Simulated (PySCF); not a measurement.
# UM06-2X/STO-3G run of N2H (SMILES [N]=N)

What is the vertical ionisation energy of N2H at UM06-2X/STO-3G? 

Program for the calculation: PySCF 2.14.0.

10 further runs of the same task are left out: 10 set aside as unsound or not needed.

## 1. Starting point

N2H: 3 atoms, total charge 0, spin state doublet. SMILES: `[N]=N`. The coordinates come from a GFN2-xTB relaxation.

Bond lengths: N1–N2 1.164 Å, N2–H3 1.037 Å. Angles: N1–N2–H3 124.8°.

## 2. The energy at UM06-2X/STO-3G

Input file job.py:

```python
from pyscf import gto, dft

mol = gto.Mole()
mol.atom = 'N 0.715210 -0.640440 0.325220; N -0.243160 -0.185380 -0.152740; H -0.472040 0.825820 -0.172480'
mol.max_memory = 1860
mol.spin = 1
mol.verbose = 4
mol.basis = 'sto-3g'
mol.charge = 0
mol.build()

calc0 = dft.UKS(mol, xc='m06-2x')
calc0.conv_tol = 1e-10
calc0.grids.level = 5
calc0.kernel()
if not calc0.converged:
    calc0 = calc0.newton().run(calc0.mo_coeff, calc0.mo_occ)

e_tot = calc0.e_tot
print(f'total energy: {e_tot:.8f} hartree')
```

Started as:

```bash
OMP_NUM_THREADS=1 python job.py
```

The log of the run:

```text
PySCF version 2.14.0

[INPUT] num. atoms = 3
[INPUT] num. electrons = 15
[INPUT] charge = 0
[INPUT] spin (= nelec alpha-beta = 2S) = 1
[INPUT] symmetry False subgroup None
[INPUT] Mole.unit = angstrom
[INPUT] Symbol           X                Y                Z      unit          X                Y                Z       unit  Magmom
[INPUT]  1 N      0.715210000000  -0.640440000000   0.325220000000 AA    1.351551021550  -1.210256199216   0.614576730231 Bohr   0.0
[INPUT]  2 N     -0.243160000000  -0.185380000000  -0.152740000000 AA   -0.459505804449  -0.350317428972  -0.288636768266 Bohr   0.0
[INPUT]  3 H     -0.472040000000   0.825820000000  -0.172480000000 AA   -0.892026319840   1.560573628188  -0.325939961965 Bohr   0.0

nuclear repulsion = 27.7543700857254
number of shells = 7
number of NR pGTOs = 33
number of NR cGTOs = 11
basis = sto-3g
ecp = {}

******** <class 'pyscf.dft.uks.UKS'> ********
method = UKS
initial guess = minao
damping factor = 0
level_shift factor = 0
DIIS = <class 'pyscf.scf.diis.CDIIS'>
diis_start_cycle = 1
diis_space = 8
diis_damp = 0
SCF conv_tol = 1e-10
SCF conv_tol_grad = None
SCF max_cycles = 50
direct_scf = True
direct_scf_tol = 1e-13
number electrons alpha = 8  beta = 7
XC library pyscf.dft.libxc version 7.0.0
    S. Lehtola, C. Steigemann, M. J.T. Oliveira, and M. A.L. Marques.,  SoftwareX 7, 1–5 (2018)
XC functionals = m06-2x
    Y. Zhao and D. G. Truhlar.,  Theor. Chem. Acc. 120, 215 (2008)
    Y. Zhao and D. G. Truhlar.,  Theor. Chem. Acc. 120, 215 (2008)
radial grids:
    Treutler-Ahlrichs [JCP 102, 346 (1995); DOI:10.1063/1.469408] (M4) radial grids

becke partition: Becke, JCP 88, 2547 (1988); DOI:10.1063/1.454033
pruning grids: <function nwchem_prune>
grids dens level: 5
symmetrized grids: False
atomic radii adjust function: <function treutler_atomic_radii_adjust>
small_rho_cutoff = 0
Set gradient conv threshold to 1e-05
tot grids = 107768
init E= -108.822491827761
[... the frontier-level lines of each cycle are left out ...]


cycle= 1 E= -108.532485932048  delta_E= 0.29  |g|= 0.133  |ddm|= 1.88
cycle= 2 E= -108.529266937712  delta_E= 0.00322  |g|= 0.17  |ddm|= 0.331
cycle= 3 E= -108.544687574512  delta_E= -0.0154  |g|= 0.014  |ddm|= 0.181
cycle= 4 E= -108.544874132119  delta_E= -0.000187  |g|= 0.00359  |ddm|= 0.0223
cycle= 5 E= -108.544908276677  delta_E= -3.41e-05  |g|= 0.00175  |ddm|= 0.0106
cycle= 6 E= -108.544921299498  delta_E= -1.3e-05  |g|= 0.000612  |ddm|= 0.00862
cycle= 7 E= -108.54492313541  delta_E= -1.84e-06  |g|= 6.08e-05  |ddm|= 0.00435
cycle= 8 E= -108.544923146054  delta_E= -1.06e-08  |g|= 1.48e-05  |ddm|= 0.000276
cycle= 9 E= -108.544923146726  delta_E= -6.72e-10  |g|= 2.12e-06  |ddm|= 6.66e-05
cycle= 10 E= -108.544923146741  delta_E= -1.49e-11  |g|= 3.27e-07  |ddm|= 1.04e-05
Extra cycle  E= -108.544923146741  delta_E= -3.41e-13  |g|= 2.26e-07  |ddm|= 1.05e-06
converged SCF energy = -108.544923146741  <S^2> = 0.75406346  2S+1 = 2.0040593
total energy: -108.54492315 hartree
```

Wall time 3.3 s (1 thread of Arm Neoverse V1, shared host); peak memory 0.17 GiB.

## 3. The singlet cation, same level

Input file run.py:

```python
from pyscf import gto, dft

mol = gto.M(
    atom='N 0.715210 -0.640440 0.325220; N -0.243160 -0.185380 -0.152740; H -0.472040 0.825820 -0.172480',
    spin=0,
    max_memory=1860,
    charge=1,
    verbose=4,
    basis='sto-3g',
)

mf = dft.RKS(mol)
mf.xc = 'm06-2x'
mf.conv_tol = 1e-10
mf.grids.level = 5
mf.kernel()
if not mf.converged:
    mf = mf.newton().run(mf.mo_coeff, mf.mo_occ)

e_tot = mf.e_tot
print('Final energy', e_tot)
```

Started as:

```bash
OMP_NUM_THREADS=1 python run.py
```

The log of the run:

```text
PySCF version 2.14.0

[INPUT] num. atoms = 3
[INPUT] num. electrons = 14
[INPUT] charge = 1
[INPUT] spin (= nelec alpha-beta = 2S) = 0
[INPUT] symmetry False subgroup None
[INPUT] Mole.unit = angstrom
[INPUT] Symbol           X                Y                Z      unit          X                Y                Z       unit  Magmom
[INPUT]  1 N      0.715210000000  -0.640440000000   0.325220000000 AA    1.351551021550  -1.210256199216   0.614576730231 Bohr   0.0
[INPUT]  2 N     -0.243160000000  -0.185380000000  -0.152740000000 AA   -0.459505804449  -0.350317428972  -0.288636768266 Bohr   0.0
[INPUT]  3 H     -0.472040000000   0.825820000000  -0.172480000000 AA   -0.892026319840   1.560573628188  -0.325939961965 Bohr   0.0

nuclear repulsion = 27.7543700857254
number of shells = 7
number of NR pGTOs = 33
number of NR cGTOs = 11
basis = sto-3g
ecp = {}

******** <class 'pyscf.dft.rks.RKS'> ********
method = RKS
initial guess = minao
damping factor = 0
level_shift factor = 0
DIIS = <class 'pyscf.scf.diis.CDIIS'>
diis_start_cycle = 1
diis_space = 8
diis_damp = 0
SCF conv_tol = 1e-10
SCF conv_tol_grad = None
SCF max_cycles = 50
direct_scf = True
direct_scf_tol = 1e-13
XC library pyscf.dft.libxc version 7.0.0
    S. Lehtola, C. Steigemann, M. J.T. Oliveira, and M. A.L. Marques.,  SoftwareX 7, 1–5 (2018)
XC functionals = m06-2x
    Y. Zhao and D. G. Truhlar.,  Theor. Chem. Acc. 120, 215 (2008)
    Y. Zhao and D. G. Truhlar.,  Theor. Chem. Acc. 120, 215 (2008)
radial grids:
    Treutler-Ahlrichs [JCP 102, 346 (1995); DOI:10.1063/1.469408] (M4) radial grids

becke partition: Becke, JCP 88, 2547 (1988); DOI:10.1063/1.454033
pruning grids: <function nwchem_prune>
grids dens level: 5
symmetrized grids: False
atomic radii adjust function: <function treutler_atomic_radii_adjust>
small_rho_cutoff = 0
Set gradient conv threshold to 1e-05
Initial guess from minao.
tot grids = 107768
init E= -108.822491827761
  HOMO = -0.359114786164836  LUMO = -0.0499060621667413  gap/eV = 8.41400
cycle= 1 E= -108.239147149592  delta_E= 0.583  |g|= 0.155  |ddm|=  2.5
  HOMO = -0.870482454166493  LUMO = -0.424043883873857  gap/eV = 12.14821
cycle= 2 E= -108.244829136314  delta_E= -0.00568  |g|= 0.124  |ddm|= 0.335
  HOMO = -0.869906424170502  LUMO = -0.41991173353563  gap/eV = 12.24498
cycle= 3 E= -108.246359399663  delta_E= -0.00153  |g|= 0.0961  |ddm|= 0.184
  HOMO = -0.860535545139697  LUMO = -0.411604614250837  gap/eV = 12.21603
cycle= 4 E= -108.248577769791  delta_E= -0.00222  |g|= 0.00174  |ddm|= 0.0794
  HOMO = -0.86116267709497  LUMO = -0.411892239587803  gap/eV = 12.22527
cycle= 5 E= -108.248579699323  delta_E= -1.93e-06  |g|= 0.000276  |ddm|= 0.00435
  HOMO = -0.861071052363842  LUMO = -0.411842120940392  gap/eV = 12.22414
cycle= 6 E= -108.248579792357  delta_E= -9.3e-08  |g|= 8.38e-05  |ddm|= 0.000872
  HOMO = -0.861080456289442  LUMO = -0.411849091559081  gap/eV = 12.22421
cycle= 7 E= -108.248579802944  delta_E= -1.06e-08  |g|= 1.34e-05  |ddm|= 0.000347
  HOMO = -0.861079349107517  LUMO = -0.411848282050776  gap/eV = 12.22420
cycle= 8 E= -108.248579803177  delta_E= -2.32e-10  |g|= 9.38e-07  |ddm|= 5.59e-05
  HOMO = -0.861079208901364  LUMO = -0.411848226208107  gap/eV = 12.22420
cycle= 9 E= -108.248579803177  delta_E= -6.82e-13  |g|= 1.98e-07  |ddm|= 2.42e-06
  HOMO = -0.861079218919877  LUMO = -0.411848230053556  gap/eV = 12.22420
Extra cycle  E= -108.248579803177  delta_E=    0  |g|= 1.87e-07  |ddm|= 4.84e-07
converged SCF energy = -108.248579803177
Final energy -108.24857980317732
```

It took 1.8 s on 1 thread of Arm Neoverse V1, shared host; peak memory 0.16 GiB.

## 4. What came out

Level: UM06-2X/STO-3G.

```
                                          quantity          value
                         doublet N2H: total energy  -108.54492 Eh
                        doublet N2H: dipole moment         1.95 D
   doublet N2H: HOMO energy (highest over α and β)       -4.94 eV
    doublet N2H: LUMO energy (lowest over α and β)        2.77 eV
                                 doublet N2H: ⟨S²⟩          0.754
                      singlet cation: total energy  -108.24858 Eh
                       singlet cation: HOMO energy      -23.43 eV
                       singlet cation: LUMO energy      -11.21 eV
                     singlet cation: HOMO–LUMO gap       12.22 eV
vertical ionisation energy (to the singlet cation)       8.064 eV
```

**Reading.** The vertical ionisation energy comes to 8.06 eV (186 kcal/mol). Only the singlet of the ionised species was computed; a triplet could lie lower. In a minimal basis such a difference can be off by several eV, whatever the method. Mulliken charges (doublet N2H) run from -0.17 on N2 to +0.22 on H3; they depend strongly on the basis. Mulliken charges (singlet cation) run from +0.09 on N2 to +0.49 on H3; they depend strongly on the basis.
